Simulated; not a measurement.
Problem. MgS (rock salt, space group No. 225) is relaxed with PBE (plane waves, PAW). What lattice parameters of the conventional cell result?

Solution. a = 5.230 Å.

Problem. Is it a metal or does it have a gap at this level?

Solution. A gap of 2.76 eV, indirect.

Measured, for comparison: a (Å) 5.188 [static lattice; 0 K; as given in Tamar Goldzak, Xiao Wang, Hong-Zhou Ye et al., The Journal of Chemical Physics (2022), arXiv:2208.04865] against 5.230. The calculation is for a static lattice.

Space group Fm-3m (rock salt). Symmetry was held in the PBE relaxation.

Potentials: the earlier of the program's two PAW sets.
